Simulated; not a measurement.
# AlH₃Cl (doublet): wB97M-V, B2PLYP, RPA-PBE over a scan of the distance Al1–H4 along a hydrogen transfer, cc-pVDZ, part 2 of 3

Gaussian basis; cc-pVDZ, all electrons in the functionals, frozen cores in the correlation of double hybrids and RPA. Earlier steps stand in the parts before.

**9. wB97M-V, 2.295 Å**

Input file in.yaml:

```yaml
crystal:
  periodic: [false, false, false]
  atoms:
    - {symbol: Al, position_ang: [-2.049004, 0.000000, 0.000000]}
    - {symbol: H, position_ang: [-2.841927, 1.373384, 0.000000]}
    - {symbol: H, position_ang: [-2.841927, -1.373384, 0.000000]}
    - {symbol: H, position_ang: [0.245996, 0.000000, 0.000000]}
    - {symbol: Cl, position_ang: [1.713996, 0.000000, 0.000000]}
basis:
  gaussian: {orbitals: cc-pVDZ}
magnetization: {spin_polarized: true, initial_magnetization: 1}
hamiltonian: {xc: {name: wB97M-V}}
output: {forces: true, orbitals: {seedname: orbitals}}
```

On the command line:

```bash
$ dft run in.yaml --threads 1 --pin off --events-out ev --progress --plain --max-ram 2393MiB
```

The log of the run:

```text
Functional definition: wB97M-V
  name "wB97M-V"
  cite "Mardirossian & Head-Gordon, J. Chem. Phys. 144, 214110 (2016) doi:10.1063/1.4952647"
  cite "Becke, J. Chem. Phys. 107, 8554 (1997) doi:10.1063/1.475007"
  cite "Vydrov & Van Voorhis, J. Chem. Phys. 133, 244103 (2010) doi:10.1063/1.3521275"
  # Of w^i u^j: cxij and so on, Table III.
  parameter omega = 0.3/bohr
  parameter cx = 0.15
  parameter cx01 = 1.007
  parameter cx10 = 0.259
  parameter css00 = 0.443
  parameter css04 = -1.437
  parameter css10 = -4.535
  parameter css20 = -3.390
  parameter css43 = 4.278
  parameter cos00 = 1.000
  parameter cos10 = 1.358
  parameter cos20 = 2.924
  parameter cos21 = -8.812
  parameter cos60 = -1.390
  parameter cos61 = 9.142
  parameter b = 6.0
  parameter c = 0.01
  gx(w, u) = 1 - cx + cx01*u + cx10*w
  gss(w, u) = css00 + css04*u^4 + css10*w + css20*w^2 + css43*w^4*u^3
  gos(w, u) = cos00 + cos10*w + (cos20 + cos21*u)*w^2 + (cos60 + cos61*u)*w^6
  exchange = spin_sum(e_x_unif_sr(omega)*gx(b97_w, b97_u_x)) + cx*exact_x_sr(omega) + exact_x_lr(omega)
  correlation = spin_sum(e_c_pw_mod_same_spin*gss(b97_w, b97_u_same))
      + integral(e_c_pw_mod_opposite_spin*gos(b97_w_opposite, b97_u_opposite)) + vv10(b, c)
504 factors; integrals over basis functions are off by at most 1.3e-3 eV
166 factors; integrals over basis functions are off by at most 2.8e-5 eV
mean field evaluation 1: about -19164.0185 eV, gradient 1.0e1 eV
mean field evaluation 2: about -19164.6602 eV, gradient 6.2e0 eV
mean field evaluation 4: about -19164.8854 eV, gradient 2.4e-1 eV
mean field evaluation 8: about -19164.9100 eV, gradient 3.1e-2 eV
mean field evaluation 16: about -19164.9100 eV, gradient 8.2e-5 eV
mean field -19164.91001173 eV, -704.2974524885 hartree, gradient 8.2e-5 eV, S^2 0.751890; 0 other end points of the search recorded, 0 dependent functions left out
the calculation of the forces begins
reference -19164.91005704 eV, -704.2974541536 hartree; 17, 16 occupied and 34, 35 virtual orbitals, 504 factors
Total energy: -19164.91005704 eV, -704.2974541536 hartree
Atom 0 at    -2.049004     0.000000     0.000000 Å, force     0.152570     0.000000     0.000000 eV/Å
Atom 1 at    -2.841927     1.373384     0.000000 Å, force     0.043263     0.125138     0.000000 eV/Å
Atom 2 at    -2.841927    -1.373384     0.000000 Å, force     0.043263    -0.125138     0.000000 eV/Å
Atom 3 at     0.245996     0.000000     0.000000 Å, force     1.726788    -0.000000    -0.000000 eV/Å
Atom 4 at     1.713996     0.000000     0.000000 Å, force    -1.965884     0.000000     0.000000 eV/Å
Dipole moment:    -0.561959     0.000000    -0.000000 e Å
```

It took 15 s on 1 thread of Arm Neoverse N1, shared host.

From the report: ⟨S²⟩ of the determinant 0.752 (pure doublet: 0.75).

From 1.586 Å: -33.9 kJ/mol.

**10. wB97M-V, 2.413 Å**

Input file in.yaml:

```yaml
crystal:
  periodic: [false, false, false]
  atoms:
    - {symbol: Al, position_ang: [-2.050821, 0.000000, 0.000000]}
    - {symbol: H, position_ang: [-2.843744, 1.373384, 0.000000]}
    - {symbol: H, position_ang: [-2.843744, -1.373384, 0.000000]}
    - {symbol: H, position_ang: [0.362179, 0.000000, 0.000000]}
    - {symbol: Cl, position_ang: [1.712179, 0.000000, 0.000000]}
basis:
  gaussian: {orbitals: cc-pVDZ}
magnetization: {spin_polarized: true, initial_magnetization: 1}
hamiltonian: {xc: {name: wB97M-V}}
output: {orbitals: {seedname: orbitals}}
```

Launched as before.

The log of the run, shortened:

```text
Functional definition: wB97M-V
  name "wB97M-V"
  cite "Mardirossian & Head-Gordon, J. Chem. Phys. 144, 214110 (2016) doi:10.1063/1.4952647"
  cite "Becke, J. Chem. Phys. 107, 8554 (1997) doi:10.1063/1.475007"
  cite "Vydrov & Van Voorhis, J. Chem. Phys. 133, 244103 (2010) doi:10.1063/1.3521275"
  # Of w^i u^j: cxij and so on, Table III.
[...]
  gx(w, u) = 1 - cx + cx01*u + cx10*w
[...]
506 factors; integrals over basis functions are off by at most 1.0e-3 eV
166 factors; integrals over basis functions are off by at most 2.5e-5 eV
[...]
mean field -19165.05840435 eV, -704.3029058165 hartree, gradient 6.7e-5 eV, S^2 0.751258; 0 other end points of the search recorded, 0 dependent functions left out
reference -19165.05844949 eV, -704.3029074754 hartree; 17, 16 occupied and 34, 35 virtual orbitals, 506 factors
Total energy: -19165.05844949 eV, -704.3029074754 hartree
```

Wall time 14 s (1 thread of Arm Neoverse N1, shared host).

From the report: ⟨S²⟩ of the determinant 0.751 (pure doublet: 0.75).

From 1.586 Å: -48.2 kJ/mol.

**11. B2PLYP, 1.475 Å**

Input file in.yaml:

```yaml
crystal:
  periodic: [false, false, false]
  atoms:
    - {symbol: Al, position_ang: [-2.036377, 0.000000, 0.000000]}
    - {symbol: H, position_ang: [-2.829301, 1.373384, 0.000000]}
    - {symbol: H, position_ang: [-2.829301, -1.373384, 0.000000]}
    - {symbol: H, position_ang: [-0.561377, 0.000000, 0.000000]}
    - {symbol: Cl, position_ang: [1.726623, 0.000000, 0.000000]}
basis:
  gaussian: {orbitals: cc-pVDZ}
magnetization: {spin_polarized: true, initial_magnetization: 1}
hamiltonian: {xc: {name: B2PLYP}}
correlation: {electrons: outside_noble_gas}
```

The command is unchanged.

The log of the run, shortened:

```text
Functional definition: B2PLYP
  name "B2PLYP"
  cite "Grimme, J. Chem. Phys. 124, 034108 (2006) doi:10.1063/1.2148954"
  cite "Becke, Phys. Rev. A 38, 3098 (1988) doi:10.1103/PhysRevA.38.3098"
  cite "Lee, Yang & Parr, Phys. Rev. B 37, 785 (1988) doi:10.1103/PhysRevB.37.785"
[...]
502 factors; integrals over basis functions are off by at most 1.1e-3 eV
[...]
mean field -19156.82451069 eV, -704.0003158059 hartree, gradient 3.7e-6 eV, S^2 0.754494; 4 other end points of the search recorded, 0 dependent functions left out
10 core orbitals not correlated: weight in the atoms' cores, before any rotation towards them, 1.000 or more for the frozen orbitals, at most 0.000 for the correlated occupied ones
reference -19156.82466695 eV, -704.0003215483 hartree; 7, 6 occupied and 34, 35 virtual orbitals, 502 factors
second order -6.42882882 eV of doubles, -0.00000000 eV of singles
Total energy: -19158.56045073 eV, -704.0641104257 hartree
```

It took 4.3 s on 1 thread of Arm Neoverse N1, shared host.

From the report: ⟨S²⟩ of the determinant 0.754 (pure doublet: 0.75).

**12. B2PLYP, 1.586 Å**

Input file in.yaml:

```yaml
crystal:
  periodic: [false, false, false]
  atoms:
    - {symbol: Al, position_ang: [-2.038084, 0.000000, 0.000000]}
    - {symbol: H, position_ang: [-2.831008, 1.373384, 0.000000]}
    - {symbol: H, position_ang: [-2.831008, -1.373384, 0.000000]}
    - {symbol: H, position_ang: [-0.452237, 0.000000, 0.000000]}
    - {symbol: Cl, position_ang: [1.724916, 0.000000, 0.000000]}
basis:
  gaussian: {orbitals: cc-pVDZ}
magnetization: {spin_polarized: true, initial_magnetization: 1}
hamiltonian: {xc: {name: B2PLYP}}
correlation: {electrons: outside_noble_gas}
```

Same command.

The log of the run, shortened:

```text
Functional definition: B2PLYP
  name "B2PLYP"
  cite "Grimme, J. Chem. Phys. 124, 034108 (2006) doi:10.1063/1.2148954"
  cite "Becke, Phys. Rev. A 38, 3098 (1988) doi:10.1103/PhysRevA.38.3098"
  cite "Lee, Yang & Parr, Phys. Rev. B 37, 785 (1988) doi:10.1103/PhysRevB.37.785"
[...]
502 factors; integrals over basis functions are off by at most 1.2e-3 eV
[...]
mean field -19156.96003783 eV, -704.0052963364 hartree, gradient 1.2e-6 eV, S^2 0.755497; 4 other end points of the search recorded, 0 dependent functions left out
10 core orbitals not correlated: weight in the atoms' cores, before any rotation towards them, 1.000 or more for the frozen orbitals, at most 0.000 for the correlated occupied ones
reference -19156.96019356 eV, -704.0053020593 hartree; 7, 6 occupied and 34, 35 virtual orbitals, 502 factors
second order -6.50552934 eV of doubles, -0.00000000 eV of singles
Total energy: -19158.71668648 eV, -704.0698519837 hartree
```

Wall time 4.2 s (1 thread of Arm Neoverse N1, shared host).

From the report: ⟨S²⟩ of the determinant 0.755 (pure doublet: 0.75).

**13. B2PLYP, 1.704 Å**

Input file in.yaml:

```yaml
crystal:
  periodic: [false, false, false]
  atoms:
    - {symbol: Al, position_ang: [-2.039903, 0.000000, 0.000000]}
    - {symbol: H, position_ang: [-2.832827, 1.373384, 0.000000]}
    - {symbol: H, position_ang: [-2.832827, -1.373384, 0.000000]}
    - {symbol: H, position_ang: [-0.335903, 0.000000, 0.000000]}
    - {symbol: Cl, position_ang: [1.723097, 0.000000, 0.000000]}
basis:
  gaussian: {orbitals: cc-pVDZ}
magnetization: {spin_polarized: true, initial_magnetization: 1}
hamiltonian: {xc: {name: B2PLYP}}
correlation: {electrons: outside_noble_gas}
```

Same command.

The log of the run, shortened:

```text
Functional definition: B2PLYP
  name "B2PLYP"
  cite "Grimme, J. Chem. Phys. 124, 034108 (2006) doi:10.1063/1.2148954"
  cite "Becke, Phys. Rev. A 38, 3098 (1988) doi:10.1103/PhysRevA.38.3098"
  cite "Lee, Yang & Parr, Phys. Rev. B 37, 785 (1988) doi:10.1103/PhysRevB.37.785"
[...]
502 factors; integrals over basis functions are off by at most 1.8e-3 eV
[...]
mean field -19156.95374464 eV, -704.0050650659 hartree, gradient 2.8e-6 eV, S^2 0.757565; 4 other end points of the search recorded, 0 dependent functions left out
10 core orbitals not correlated: weight in the atoms' cores, before any rotation towards them, 1.000 or more for the frozen orbitals, at most 0.000 for the correlated occupied ones
reference -19156.95389973 eV, -704.0050707654 hartree; 7, 6 occupied and 34, 35 virtual orbitals, 502 factors
second order -6.61121739 eV of doubles, -0.00000000 eV of singles
Total energy: -19158.73892843 eV, -704.0706693600 hartree
```

Run time: 4.2 s. Hardware: 1 thread of Arm Neoverse N1, shared host.

From the report: ⟨S²⟩ of the determinant 0.758 (pure doublet: 0.75).

From 1.586 Å: -2.1 kJ/mol.

**14. B2PLYP, 1.822 Å**

Input file in.yaml:

```yaml
crystal:
  periodic: [false, false, false]
  atoms:
    - {symbol: Al, position_ang: [-2.041720, 0.000000, 0.000000]}
    - {symbol: H, position_ang: [-2.834644, 1.373384, 0.000000]}
    - {symbol: H, position_ang: [-2.834644, -1.373384, 0.000000]}
    - {symbol: H, position_ang: [-0.219720, 0.000000, 0.000000]}
    - {symbol: Cl, position_ang: [1.721280, 0.000000, 0.000000]}
basis:
  gaussian: {orbitals: cc-pVDZ}
magnetization: {spin_polarized: true, initial_magnetization: 1}
hamiltonian: {xc: {name: B2PLYP}}
correlation: {electrons: outside_noble_gas}
```

Launched as before.

The log of the run, shortened:

```text
Functional definition: B2PLYP
  name "B2PLYP"
  cite "Grimme, J. Chem. Phys. 124, 034108 (2006) doi:10.1063/1.2148954"
  cite "Becke, Phys. Rev. A 38, 3098 (1988) doi:10.1103/PhysRevA.38.3098"
  cite "Lee, Yang & Parr, Phys. Rev. B 37, 785 (1988) doi:10.1103/PhysRevB.37.785"
[...]
504 factors; integrals over basis functions are off by at most 2.3e-3 eV
[...]
mean field -19156.88035410 eV, -704.0023680133 hartree, gradient 3.7e-6 eV, S^2 0.761209; 4 other end points of the search recorded, 0 dependent functions left out
10 core orbitals not correlated: weight in the atoms' cores, before any rotation towards them, 1.000 or more for the frozen orbitals, at most 0.000 for the correlated occupied ones
reference -19156.88050857 eV, -704.0023736901 hartree; 7, 6 occupied and 34, 35 virtual orbitals, 504 factors
second order -6.73411951 eV of doubles, -0.00000000 eV of singles
Total energy: -19158.69872084 eV, -704.0691917585 hartree
```

It took 4.5 s on 1 thread of Arm Neoverse N1, shared host.

From the report: ⟨S²⟩ of the determinant 0.761 (pure doublet: 0.75).

From 1.586 Å: +1.7 kJ/mol.

**15. B2PLYP, 1.940 Å**

Input file in.yaml:

```yaml
crystal:
  periodic: [false, false, false]
  atoms:
    - {symbol: Al, position_ang: [-2.043537, 0.000000, 0.000000]}
    - {symbol: H, position_ang: [-2.836461, 1.373384, 0.000000]}
    - {symbol: H, position_ang: [-2.836461, -1.373384, 0.000000]}
    - {symbol: H, position_ang: [-0.103537, 0.000000, 0.000000]}
    - {symbol: Cl, position_ang: [1.719463, 0.000000, 0.000000]}
basis:
  gaussian: {orbitals: cc-pVDZ}
magnetization: {spin_polarized: true, initial_magnetization: 1}
hamiltonian: {xc: {name: B2PLYP}}
correlation: {electrons: outside_noble_gas}
```

Launched as before.

The log of the run, shortened:

```text
Functional definition: B2PLYP
  name "B2PLYP"
  cite "Grimme, J. Chem. Phys. 124, 034108 (2006) doi:10.1063/1.2148954"
  cite "Becke, Phys. Rev. A 38, 3098 (1988) doi:10.1103/PhysRevA.38.3098"
  cite "Lee, Yang & Parr, Phys. Rev. B 37, 785 (1988) doi:10.1103/PhysRevB.37.785"
[...]
504 factors; integrals over basis functions are off by at most 2.2e-3 eV
[...]
mean field -19156.81866382 eV, -704.0001009374 hartree, gradient 3.3e-6 eV, S^2 0.765520; 2 other end points of the search recorded, 0 dependent functions left out
10 core orbitals not correlated: weight in the atoms' cores, before any rotation towards them, 1.000 or more for the frozen orbitals, at most 0.000 for the correlated occupied ones
reference -19156.81881794 eV, -704.0001066010 hartree; 7, 6 occupied and 34, 35 virtual orbitals, 504 factors
second order -6.85981941 eV of doubles, -0.00000000 eV of singles
Total energy: -19158.67096918 eV, -704.0681719037 hartree
```

Run time: 3.8 s. Hardware: 1 thread of Arm Neoverse N1, shared host.

From the report: ⟨S²⟩ of the determinant 0.766 (pure doublet: 0.75).

From 1.586 Å: +4.4 kJ/mol.

**16. B2PLYP, 2.059 Å**

Input file in.yaml:

```yaml
crystal:
  periodic: [false, false, false]
  atoms:
    - {symbol: Al, position_ang: [-2.045370, 0.000000, 0.000000]}
    - {symbol: H, position_ang: [-2.838293, 1.373384, 0.000000]}
    - {symbol: H, position_ang: [-2.838293, -1.373384, 0.000000]}
    - {symbol: H, position_ang: [0.013630, 0.000000, 0.000000]}
    - {symbol: Cl, position_ang: [1.717630, 0.000000, 0.000000]}
basis:
  gaussian: {orbitals: cc-pVDZ}
magnetization: {spin_polarized: true, initial_magnetization: 1}
hamiltonian: {xc: {name: B2PLYP}}
correlation: {electrons: outside_noble_gas}
```

Launched as before.

The log of the run, shortened:

```text
Functional definition: B2PLYP
  name "B2PLYP"
  cite "Grimme, J. Chem. Phys. 124, 034108 (2006) doi:10.1063/1.2148954"
  cite "Becke, Phys. Rev. A 38, 3098 (1988) doi:10.1103/PhysRevA.38.3098"
  cite "Lee, Yang & Parr, Phys. Rev. B 37, 785 (1988) doi:10.1103/PhysRevB.37.785"
[...]
506 factors; integrals over basis functions are off by at most 1.6e-3 eV
[...]
mean field -19156.83856883 eV, -704.0008324330 hartree, gradient 5.4e-6 eV, S^2 0.766234; 0 other end points of the search recorded, 0 dependent functions left out
10 core orbitals not correlated: weight in the atoms' cores, before any rotation towards them, 1.000 or more for the frozen orbitals, at most 0.000 for the correlated occupied ones
reference -19156.83872316 eV, -704.0008381043 hartree; 7, 6 occupied and 34, 35 virtual orbitals, 506 factors
second order -6.96486091 eV of doubles, -0.00000000 eV of singles
Total energy: -19158.71923560 eV, -704.0699456621 hartree
```

It took 3.5 s on 1 thread of Arm Neoverse N1, shared host.

From the report: ⟨S²⟩ of the determinant 0.766 (pure doublet: 0.75).

From 1.586 Å: -0.2 kJ/mol.

**17. B2PLYP, 2.177 Å**

Input file in.yaml:

```yaml
crystal:
  periodic: [false, false, false]
  atoms:
    - {symbol: Al, position_ang: [-2.047187, 0.000000, 0.000000]}
    - {symbol: H, position_ang: [-2.840110, 1.373384, 0.000000]}
    - {symbol: H, position_ang: [-2.840110, -1.373384, 0.000000]}
    - {symbol: H, position_ang: [0.129813, 0.000000, 0.000000]}
    - {symbol: Cl, position_ang: [1.715813, 0.000000, 0.000000]}
basis:
  gaussian: {orbitals: cc-pVDZ}
magnetization: {spin_polarized: true, initial_magnetization: 1}
hamiltonian: {xc: {name: B2PLYP}}
correlation: {electrons: outside_noble_gas}
```

Launched as before.

The log of the run, shortened:

```text
Functional definition: B2PLYP
  name "B2PLYP"
  cite "Grimme, J. Chem. Phys. 124, 034108 (2006) doi:10.1063/1.2148954"
  cite "Becke, Phys. Rev. A 38, 3098 (1988) doi:10.1103/PhysRevA.38.3098"
  cite "Lee, Yang & Parr, Phys. Rev. B 37, 785 (1988) doi:10.1103/PhysRevB.37.785"
[...]
506 factors; integrals over basis functions are off by at most 1.1e-3 eV
[...]
mean field -19156.97494144 eV, -704.0058440338 hartree, gradient 2.8e-6 eV, S^2 0.761383; 0 other end points of the search recorded, 0 dependent functions left out
10 core orbitals not correlated: weight in the atoms' cores, before any rotation towards them, 1.000 or more for the frozen orbitals, at most 0.000 for the correlated occupied ones
reference -19156.97509655 eV, -704.0058497343 hartree; 7, 6 occupied and 34, 35 virtual orbitals, 506 factors
second order -7.01157793 eV of doubles, -0.00000000 eV of singles
Total energy: -19158.86822260 eV, -704.0754208331 hartree
```

Run time: 3.2 s. Hardware: 1 thread of Arm Neoverse N1, shared host.

From the report: ⟨S²⟩ of the determinant 0.761 (pure doublet: 0.75).

From 1.586 Å: -14.6 kJ/mol.

**18. B2PLYP, 2.295 Å**

Input file in.yaml:

```yaml
crystal:
  periodic: [false, false, false]
  atoms:
    - {symbol: Al, position_ang: [-2.049004, 0.000000, 0.000000]}
    - {symbol: H, position_ang: [-2.841927, 1.373384, 0.000000]}
    - {symbol: H, position_ang: [-2.841927, -1.373384, 0.000000]}
    - {symbol: H, position_ang: [0.245996, 0.000000, 0.000000]}
    - {symbol: Cl, position_ang: [1.713996, 0.000000, 0.000000]}
basis:
  gaussian: {orbitals: cc-pVDZ}
magnetization: {spin_polarized: true, initial_magnetization: 1}
hamiltonian: {xc: {name: B2PLYP}}
correlation: {electrons: outside_noble_gas}
```

Launched as before.

The log of the run, shortened:

```text
Functional definition: B2PLYP
  name "B2PLYP"
  cite "Grimme, J. Chem. Phys. 124, 034108 (2006) doi:10.1063/1.2148954"
  cite "Becke, Phys. Rev. A 38, 3098 (1988) doi:10.1103/PhysRevA.38.3098"
  cite "Lee, Yang & Parr, Phys. Rev. B 37, 785 (1988) doi:10.1103/PhysRevB.37.785"
[...]
504 factors; integrals over basis functions are off by at most 1.3e-3 eV
[...]
mean field -19157.19045453 eV, -704.0137639938 hartree, gradient 3.2e-6 eV, S^2 0.756248; 0 other end points of the search recorded, 0 dependent functions left out
10 core orbitals not correlated: weight in the atoms' cores, before any rotation towards them, 1.000 or more for the frozen orbitals, at most 0.000 for the correlated occupied ones
reference -19157.19061068 eV, -704.0137697322 hartree; 7, 6 occupied and 34, 35 virtual orbitals, 504 factors
second order -6.98415115 eV of doubles, -0.00000000 eV of singles
Total energy: -19159.07633149 eV, -704.0830686938 hartree
```

Wall time 3.4 s (1 thread of Arm Neoverse N1, shared host).

From the report: ⟨S²⟩ of the determinant 0.756 (pure doublet: 0.75).

From 1.586 Å: -34.7 kJ/mol.

**19. B2PLYP, 2.413 Å**

Input file in.yaml:

```yaml
crystal:
  periodic: [false, false, false]
  atoms:
    - {symbol: Al, position_ang: [-2.050821, 0.000000, 0.000000]}
    - {symbol: H, position_ang: [-2.843744, 1.373384, 0.000000]}
    - {symbol: H, position_ang: [-2.843744, -1.373384, 0.000000]}
    - {symbol: H, position_ang: [0.362179, 0.000000, 0.000000]}
    - {symbol: Cl, position_ang: [1.712179, 0.000000, 0.000000]}
basis:
  gaussian: {orbitals: cc-pVDZ}
magnetization: {spin_polarized: true, initial_magnetization: 1}
hamiltonian: {xc: {name: B2PLYP}}
correlation: {electrons: outside_noble_gas}
```

Launched as before.

The log of the run, shortened:

```text
Functional definition: B2PLYP
  name "B2PLYP"
  cite "Grimme, J. Chem. Phys. 124, 034108 (2006) doi:10.1063/1.2148954"
  cite "Becke, Phys. Rev. A 38, 3098 (1988) doi:10.1103/PhysRevA.38.3098"
  cite "Lee, Yang & Parr, Phys. Rev. B 37, 785 (1988) doi:10.1103/PhysRevB.37.785"
[...]
506 factors; integrals over basis functions are off by at most 1.0e-3 eV
[...]
mean field -19157.36394816 eV, -704.0201397670 hartree, gradient 4.5e-6 eV, S^2 0.753801; 0 other end points of the search recorded, 0 dependent functions left out
10 core orbitals not correlated: weight in the atoms' cores, before any rotation towards them, 1.000 or more for the frozen orbitals, at most 0.000 for the correlated occupied ones
reference -19157.36410530 eV, -704.0201455419 hartree; 7, 6 occupied and 34, 35 virtual orbitals, 506 factors
second order -6.91050407 eV of doubles, -0.00000000 eV of singles
Total energy: -19159.22994140 eV, -704.0887137538 hartree
```

Run time: 3.2 s. Hardware: 1 thread of Arm Neoverse N1, shared host.

From the report: ⟨S²⟩ of the determinant 0.754 (pure doublet: 0.75).

From 1.586 Å: -49.5 kJ/mol.

**20. RPA-PBE, 1.475 Å**

Input file in.yaml:

```yaml
crystal:
  periodic: [false, false, false]
  atoms:
    - {symbol: Al, position_ang: [-2.036377, 0.000000, 0.000000]}
    - {symbol: H, position_ang: [-2.829301, 1.373384, 0.000000]}
    - {symbol: H, position_ang: [-2.829301, -1.373384, 0.000000]}
    - {symbol: H, position_ang: [-0.561377, 0.000000, 0.000000]}
    - {symbol: Cl, position_ang: [1.726623, 0.000000, 0.000000]}
basis:
  gaussian: {orbitals: cc-pVDZ}
magnetization: {spin_polarized: true, initial_magnetization: 1}
hamiltonian: {xc: {name: PBE}}
correlation: {method: rpa, electrons: outside_noble_gas}
```

Same command.

The log of the run, shortened:

```text
Functional definition: PBE
  name "PBE"
  cite "Perdew, Burke & Ernzerhof, Phys. Rev. Lett. 77, 3865 (1996) doi:10.1103/PhysRevLett.77.3865"
  parent pbe
[...]
502 factors; integrals over basis functions are off by at most 1.1e-3 eV
[...]
mean field -19156.72624461 eV, -703.9967045940 hartree, gradient 1.7e-6 eV, S^2 0.751397; 16 other end points of the search recorded, 0 dependent functions left out
10 core orbitals not correlated: weight in the atoms' cores, before any rotation towards them, 1.000 or more for the frozen orbitals, at most 0.000 for the correlated occupied ones
reference -19131.36594258 eV, -703.0647306842 hartree; 7, 6 occupied and 34, 35 virtual orbitals, 502 factors
Total energy: -19142.17209730 eV, -703.4618495455 hartree
```

It took 20 s on 1 thread of Arm Neoverse N1, shared host.

From the report: ⟨S²⟩ of the determinant 0.751 (pure doublet: 0.75).

(Part 2 of 3 ends here.)
